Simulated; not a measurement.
**SiH3O (doublet): PBE0, B3LYP, r2SCANh over a scan of the distance O1–H3 along a hydrogen transfer, cc-pVDZ**

Aim: run SiH3O (doublet) with these functionals over a scan of the distance O1–H3 along a hydrogen transfer, and hold them against the top wave-function level at the same points.

Method: cc-pVDZ, all electrons in the functionals; program: unnamed code, Gaussian basis.

The runs, in order: PBE0, B3LYP, r2SCANh, at 0.892 Å; 0.960 Å; 1.058 Å; 1.157 Å; 1.255 Å; 1.354 Å; 1.453 Å; 1.551 Å; 1.650 Å.

8 further runs of the same task are left out: 1 for a mislabelled method, 7 that didn't finish.

### 1 The system

The geometry derives from fragments relaxed apart (PBE0/def2-TZVP) and kept rigid, so it is no stationary point. A hydrogen atom is moved between rigid fragments.

5 atoms, charge 0, spin multiplicity 2.

Atoms are counted from 1 here; the program's logs count them from 0.

Bond lengths: O1–H2 0.960 Å, O1–H3 0.960 Å, Si4–H5 1.532 Å. Angles: H2–O1–H3 105.1°.

As a file:

```csv
atom,x (Å),y (Å),z (Å)
O1,-1.93200,0.01183,0.00000
H2,-2.18131,0.93841,0.00000
H3,-0.97247,0.01183,0.00000
Si4,1.15800,0.01183,0.00000
H5,1.55443,-1.46768,0.00000
```

No dispersion term is added. B3LYP takes the VWN-RPA correlation.

The geometry shown and the zero of energy belong to the point 0.960 Å. The yardstick, UCCSDT(Q), and other wave-function levels (R restricted, U unrestricted, valence and pair active spaces) come from earlier runs.

### 2 PBE0, 0.892 Å

in.yaml reads:

```yaml
crystal:
  periodic: [false, false, false]
  atoms:
    - {symbol: O, position_ang: [-1.930558, 0.011831, 0.000000]}
    - {symbol: H, position_ang: [-2.179867, 0.938406, 0.000000]}
    - {symbol: H, position_ang: [-1.038558, 0.011831, 0.000000]}
    - {symbol: Si, position_ang: [1.159442, 0.011831, 0.000000]}
    - {symbol: H, position_ang: [1.555877, -1.467683, 0.000000]}
basis:
  gaussian: {orbitals: cc-pVDZ}
magnetization: {spin_polarized: true, initial_magnetization: 1}
hamiltonian: {xc: {name: PBE0}}
output: {forces: true, orbitals: {seedname: orbitals}}
```

Run with:

```
dft run in.yaml --threads 1 --pin off --events-out ev --progress --plain --max-ram 2393MiB
```

Standard output, shortened:

```text
Functional definition: PBE0
  name "PBE0"
  cite "Adamo & Barone, J. Chem. Phys. 110, 6158 (1999) doi:10.1063/1.478522"
  cite "Perdew, Burke & Ernzerhof, Phys. Rev. Lett. 77, 3865 (1996) doi:10.1103/PhysRevLett.77.3865"
  parent pbe
[...]
444 factors; integrals over basis functions are off by at most 1.5e-3 eV
[...]
mean field -9964.51848089 eV, -366.1892999795 hartree, gradient 7.2e-6 eV, S^2 0.755957; 2 other end points of the search recorded, 0 dependent functions left out
[...]
reference -9964.51850293 eV, -366.1893007893 hartree; 13, 12 occupied and 34, 35 virtual orbitals, 444 factors
Total energy: -9964.51850293 eV, -366.1893007893 hartree
Atom 0 at    -1.930558     0.011831     0.000000 Å, force    -5.578912    -0.290188    -0.000000 eV/Å
Atom 1 at    -2.179867     0.938406     0.000000 Å, force     0.030057     0.232296     0.000000 eV/Å
Atom 2 at    -1.038558     0.011831     0.000000 Å, force     4.946537     0.051293     0.000000 eV/Å
Atom 3 at     1.159442     0.011831     0.000000 Å, force     0.548917     0.156412    -0.000000 eV/Å
Atom 4 at     1.555877    -1.467683     0.000000 Å, force     0.053402    -0.149812     0.000000 eV/Å
Dipole moment:     0.271252     0.246739     0.000000 e Å
```

Run time: 1.6 s. Hardware: 1 thread of Intel Xeon 6975P-C, shared host.

From the report: ⟨S²⟩ of the determinant 0.756 (pure doublet: 0.75).

### 3 PBE0, 0.960 Å

in.yaml reads:

```yaml
crystal:
  periodic: [false, false, false]
  atoms:
    - {symbol: O, position_ang: [-1.932003, 0.011831, 0.000000]}
    - {symbol: H, position_ang: [-2.181312, 0.938406, 0.000000]}
    - {symbol: H, position_ang: [-0.972474, 0.011831, 0.000000]}
    - {symbol: Si, position_ang: [1.157997, 0.011831, 0.000000]}
    - {symbol: H, position_ang: [1.554432, -1.467683, 0.000000]}
basis:
  gaussian: {orbitals: cc-pVDZ}
magnetization: {spin_polarized: true, initial_magnetization: 1}
hamiltonian: {xc: {name: PBE0}}
output: {orbitals: {seedname: orbitals}}
```

The command is unchanged.

Standard output, shortened:

```text
Functional definition: PBE0
  name "PBE0"
  cite "Adamo & Barone, J. Chem. Phys. 110, 6158 (1999) doi:10.1063/1.478522"
  cite "Perdew, Burke & Ernzerhof, Phys. Rev. Lett. 77, 3865 (1996) doi:10.1103/PhysRevLett.77.3865"
  parent pbe
[...]
445 factors; integrals over basis functions are off by at most 1.4e-3 eV
[...]
mean field -9964.69075290 eV, -366.1956308591 hartree, gradient 1.6e-6 eV, S^2 0.756074; 2 other end points of the search recorded, 0 dependent functions left out
reference -9964.69077501 eV, -366.1956316717 hartree; 13, 12 occupied and 34, 35 virtual orbitals, 445 factors
Total energy: -9964.69077501 eV, -366.1956316717 hartree
```

Wall time 1.4 s (1 thread of Intel Xeon 6975P-C, shared host).

From the report: ⟨S²⟩ of the determinant 0.756 (pure doublet: 0.75).

### 4 PBE0, 1.058 Å

in.yaml reads:

```yaml
crystal:
  periodic: [false, false, false]
  atoms:
    - {symbol: O, position_ang: [-1.934110, 0.011831, 0.000000]}
    - {symbol: H, position_ang: [-2.183419, 0.938406, 0.000000]}
    - {symbol: H, position_ang: [-0.876110, 0.011831, 0.000000]}
    - {symbol: Si, position_ang: [1.155890, 0.011831, 0.000000]}
    - {symbol: H, position_ang: [1.552325, -1.467683, 0.000000]}
basis:
  gaussian: {orbitals: cc-pVDZ}
magnetization: {spin_polarized: true, initial_magnetization: 1}
hamiltonian: {xc: {name: PBE0}}
output: {forces: true, orbitals: {seedname: orbitals}}
```

The command is unchanged.

Standard output:

```text
Functional definition: PBE0
  name "PBE0"
  cite "Adamo & Barone, J. Chem. Phys. 110, 6158 (1999) doi:10.1063/1.478522"
  cite "Perdew, Burke & Ernzerhof, Phys. Rev. Lett. 77, 3865 (1996) doi:10.1103/PhysRevLett.77.3865"
  parent pbe
  parameter a = 0.25
  parameter kappa = 0.804
  parameter beta = 0.06672455060314922
  exchange = (1 - a)*pbe_x(kappa = kappa, mu = beta*pi^2/3) + a*exact_x
  correlation = pbe_c(beta = beta)
445 factors; integrals over basis functions are off by at most 1.5e-3 eV
mean field evaluation 1: about -9960.1929 eV, gradient 3.4e1 eV
mean field evaluation 2: about -9886.3241 eV, gradient 1.0e2 eV
mean field evaluation 4: about -9964.4243 eV, gradient 3.1e0 eV
mean field evaluation 8: about -9964.5538 eV, gradient 2.1e-1 eV
mean field evaluation 16: about -9964.5544 eV, gradient 4.5e-4 eV
mean field evaluation 32: about -9963.5063 eV, gradient 4.3e0 eV
mean field -9964.55439734 eV, -366.1906198845 hartree, gradient 3.1e-6 eV, S^2 0.756619; 2 other end points of the search recorded, 0 dependent functions left out
the calculation of the forces begins
reference -9964.55441953 eV, -366.1906207003 hartree; 13, 12 occupied and 34, 35 virtual orbitals, 445 factors
Total energy: -9964.55441953 eV, -366.1906207003 hartree
Atom 0 at    -1.934110     0.011831     0.000000 Å, force     2.013565    -0.686579     0.000000 eV/Å
Atom 1 at    -2.183419     0.938406     0.000000 Å, force     0.204537     0.416976    -0.000000 eV/Å
Atom 2 at    -0.876110     0.011831     0.000000 Å, force    -2.808595     0.253820     0.000000 eV/Å
Atom 3 at     1.155890     0.011831     0.000000 Å, force     0.569495     0.154280     0.000000 eV/Å
Atom 4 at     1.552325    -1.467683     0.000000 Å, force     0.020999    -0.138497    -0.000000 eV/Å
Dipole moment:     0.356983     0.238318    -0.000000 e Å
```

It took 1.4 s on 1 thread of Intel Xeon 6975P-C, shared host.

From the report: ⟨S²⟩ of the determinant 0.757 (pure doublet: 0.75).

From 0.960 Å: +13.2 kJ/mol.

### 5 PBE0, 1.157 Å

in.yaml reads:

```yaml
crystal:
  periodic: [false, false, false]
  atoms:
    - {symbol: O, position_ang: [-1.936228, 0.011831, 0.000000]}
    - {symbol: H, position_ang: [-2.185537, 0.938406, 0.000000]}
    - {symbol: H, position_ang: [-0.779228, 0.011831, 0.000000]}
    - {symbol: Si, position_ang: [1.153772, 0.011831, 0.000000]}
    - {symbol: H, position_ang: [1.550207, -1.467683, 0.000000]}
basis:
  gaussian: {orbitals: cc-pVDZ}
magnetization: {spin_polarized: true, initial_magnetization: 1}
hamiltonian: {xc: {name: PBE0}}
output: {orbitals: {seedname: orbitals}}
```

Same command.

Standard output, shortened:

```text
Functional definition: PBE0
  name "PBE0"
  cite "Adamo & Barone, J. Chem. Phys. 110, 6158 (1999) doi:10.1063/1.478522"
  cite "Perdew, Burke & Ernzerhof, Phys. Rev. Lett. 77, 3865 (1996) doi:10.1103/PhysRevLett.77.3865"
  parent pbe
[...]
445 factors; integrals over basis functions are off by at most 1.6e-3 eV
[...]
mean field -9964.20885325 eV, -366.1779213736 hartree, gradient 6.8e-6 eV, S^2 0.758281; 2 other end points of the search recorded, 0 dependent functions left out
reference -9964.20887548 eV, -366.1779221904 hartree; 13, 12 occupied and 34, 35 virtual orbitals, 445 factors
Total energy: -9964.20887548 eV, -366.1779221904 hartree
```

It took 1.3 s on 1 thread of Intel Xeon 6975P-C, shared host.

From the report: ⟨S²⟩ of the determinant 0.758 (pure doublet: 0.75).

From 0.960 Å: +46.5 kJ/mol.

### 6 PBE0, 1.255 Å

in.yaml reads:

```yaml
crystal:
  periodic: [false, false, false]
  atoms:
    - {symbol: O, position_ang: [-1.938325, 0.011831, 0.000000]}
    - {symbol: H, position_ang: [-2.187634, 0.938406, 0.000000]}
    - {symbol: H, position_ang: [-0.683325, 0.011831, 0.000000]}
    - {symbol: Si, position_ang: [1.151675, 0.011831, 0.000000]}
    - {symbol: H, position_ang: [1.548110, -1.467683, 0.000000]}
basis:
  gaussian: {orbitals: cc-pVDZ}
magnetization: {spin_polarized: true, initial_magnetization: 1}
hamiltonian: {xc: {name: PBE0}}
output: {orbitals: {seedname: orbitals}}
```

Same command.

Standard output, shortened:

```text
Functional definition: PBE0
  name "PBE0"
  cite "Adamo & Barone, J. Chem. Phys. 110, 6158 (1999) doi:10.1063/1.478522"
  cite "Perdew, Burke & Ernzerhof, Phys. Rev. Lett. 77, 3865 (1996) doi:10.1103/PhysRevLett.77.3865"
  parent pbe
[...]
447 factors; integrals over basis functions are off by at most 1.4e-3 eV
[...]
mean field -9963.83222476 eV, -366.1640805317 hartree, gradient 1.1e-5 eV, S^2 0.761912; 2 other end points of the search recorded, 0 dependent functions left out
reference -9963.83224692 eV, -366.1640813463 hartree; 13, 12 occupied and 34, 35 virtual orbitals, 447 factors
Total energy: -9963.83224692 eV, -366.1640813463 hartree
```

It took 1.2 s on 1 thread of Intel Xeon 6975P-C, shared host.

From the report: ⟨S²⟩ of the determinant 0.762 (pure doublet: 0.75).

From 0.960 Å: +82.8 kJ/mol.

### 7 PBE0, 1.354 Å

in.yaml reads:

```yaml
crystal:
  periodic: [false, false, false]
  atoms:
    - {symbol: O, position_ang: [-1.940443, 0.011831, 0.000000]}
    - {symbol: H, position_ang: [-2.189752, 0.938406, 0.000000]}
    - {symbol: H, position_ang: [-0.586443, 0.011831, 0.000000]}
    - {symbol: Si, position_ang: [1.149557, 0.011831, 0.000000]}
    - {symbol: H, position_ang: [1.545992, -1.467683, 0.000000]}
basis:
  gaussian: {orbitals: cc-pVDZ}
magnetization: {spin_polarized: true, initial_magnetization: 1}
hamiltonian: {xc: {name: PBE0}}
output: {orbitals: {seedname: orbitals}}
```

Same command.

Standard output, shortened:

```text
Functional definition: PBE0
  name "PBE0"
  cite "Adamo & Barone, J. Chem. Phys. 110, 6158 (1999) doi:10.1063/1.478522"
  cite "Perdew, Burke & Ernzerhof, Phys. Rev. Lett. 77, 3865 (1996) doi:10.1103/PhysRevLett.77.3865"
  parent pbe
[...]
445 factors; integrals over basis functions are off by at most 1.4e-3 eV
[...]
mean field -9963.51468936 eV, -366.1524113211 hartree, gradient 7.5e-6 eV, S^2 0.766390; 2 other end points of the search recorded, 0 dependent functions left out
reference -9963.51471133 eV, -366.1524121287 hartree; 13, 12 occupied and 34, 35 virtual orbitals, 445 factors
Total energy: -9963.51471133 eV, -366.1524121287 hartree
```

It took 1.2 s on 1 thread of Intel Xeon 6975P-C, shared host.

From the report: ⟨S²⟩ of the determinant 0.766 (pure doublet: 0.75).

From 0.960 Å: +113.5 kJ/mol.

The fields below are evaluated on a grid from the run's orbitals.

Frontier orbitals at PBE0/cc-pVDZ (alpha spin), with the share of their density that lies nearest to each atom:

```csv
orbital,energy (eV),lies on
HOMO-1,-7.52,O1 88 %; H2 9 %
HOMO,-6.30,Si4 50 %; O1 21 %; H3 19 %
LUMO,-3.67,"Si4 75 %; H3, H5 about 12 % each"
```

ELF in a plane through or near 5 of the atoms.

Values, 10 rows by 14 columns:
```
0.00 0.00 0.00 0.00 0.00 0.00 0.00 0.00 0.00 0.00 0.00 0.00 0.00 0.00
0.00 0.00 0.00 0.01 0.01 0.00 0.00 0.00 0.00 0.00 0.00 0.00 0.00 0.00
0.00 0.00 0.07 0.55 0.53 0.10 0.01 0.00 0.06 0.22 0.07 0.00 0.00 0.00
0.00 0.01 0.81 1.00 0.99 0.46 0.07 0.04 0.56 0.85 0.47 0.02 0.00 0.00
0.00 0.05 0.89 1.00 1.00 0.70 0.61 0.67 0.75 0.29 0.53 0.07 0.00 0.00
0.00 0.02 0.31 0.89 0.56 0.36 0.87 0.97 0.55 0.84 0.96 0.60 0.00 0.00
0.00 0.01 0.14 0.58 0.17 0.81 0.53 0.69 0.14 0.67 0.90 0.68 0.00 0.00
0.00 0.01 0.33 0.89 0.94 0.62 0.91 0.45 0.01 0.01 0.18 0.01 0.00 0.00
0.00 0.00 0.25 0.87 0.98 0.98 0.87 0.38 0.02 0.00 0.00 0.00 0.00 0.00
0.00 0.00 0.01 0.30 0.70 0.74 0.42 0.05 0.00 0.00 0.00 0.00 0.00 0.00
```
The map spans 9.9 Å across and 6.6 Å up, centred on the molecule. Atoms in the plane (x, y in Å): O1 (1.5, 0.5), H2 (2.0, -0.3), H3 (0.2, 0.0), Si4 (-1.4, -0.7), H5 (-2.3, 0.5).

log10 of the density (e/Å³) in the same plane.

Ten even steps from '0' (-4.0) to '9' (1.6):
```
0000000000000000000000000000
0000000000000000000000000000
0000011111110000011100000000
0000122222211112222220000000
0001223333222223344332100000
0012334444333334555543200000
0012345555443345677654310000
0123456665554556788764320000
0123456776655566799765421000
0123456776666666788765421000
0123455667866676677765421000
0123355669976666566665421000
0123345669976655555554321000
0123345667766554344443210000
0112344566665543333322100000
0012334555555443211110000000
0012234445544432211000000000
0001233444444332110000000000
0001122333333221100000000000
0000112222222210000000000000
```
The map spans 9.9 Å across and 6.6 Å up, centred on the molecule. Atoms in the plane (x, y in Å): O1 (1.5, 0.5), H2 (2.0, -0.3), H3 (0.2, 0.0), Si4 (-1.4, -0.7), H5 (-2.3, 0.5).

On the surface of density 0.002 e/bohr³ the electrostatic potential runs from -2.01 V near O1 to 2.99 V near Si4.

The spin density lies nearest to Si4 40 %; O1 34 %; H3 17 %; H5 6 %.

### 8 PBE0, 1.453 Å

in.yaml reads:

```yaml
crystal:
  periodic: [false, false, false]
  atoms:
    - {symbol: O, position_ang: [-1.942561, 0.011831, 0.000000]}
    - {symbol: H, position_ang: [-2.191870, 0.938406, 0.000000]}
    - {symbol: H, position_ang: [-0.489561, 0.011831, 0.000000]}
    - {symbol: Si, position_ang: [1.147439, 0.011831, 0.000000]}
    - {symbol: H, position_ang: [1.543873, -1.467683, 0.000000]}
basis:
  gaussian: {orbitals: cc-pVDZ}
magnetization: {spin_polarized: true, initial_magnetization: 1}
hamiltonian: {xc: {name: PBE0}}
output: {orbitals: {seedname: orbitals}}
```

Same command.

Standard output, shortened:

```text
Functional definition: PBE0
  name "PBE0"
  cite "Adamo & Barone, J. Chem. Phys. 110, 6158 (1999) doi:10.1063/1.478522"
  cite "Perdew, Burke & Ernzerhof, Phys. Rev. Lett. 77, 3865 (1996) doi:10.1103/PhysRevLett.77.3865"
  parent pbe
[...]
445 factors; integrals over basis functions are off by at most 1.5e-3 eV
[...]
mean field -9963.29028788 eV, -366.1441647190 hartree, gradient 2.7e-6 eV, S^2 0.767186; 2 other end points of the search recorded, 0 dependent functions left out
reference -9963.29030957 eV, -366.1441655160 hartree; 13, 12 occupied and 34, 35 virtual orbitals, 445 factors
Total energy: -9963.29030957 eV, -366.1441655160 hartree
```

It took 1.3 s on 1 thread of Intel Xeon 6975P-C, shared host.

From the report: ⟨S²⟩ of the determinant 0.767 (pure doublet: 0.75).

From 0.960 Å: +135.1 kJ/mol.

[end of part 1 of 3]
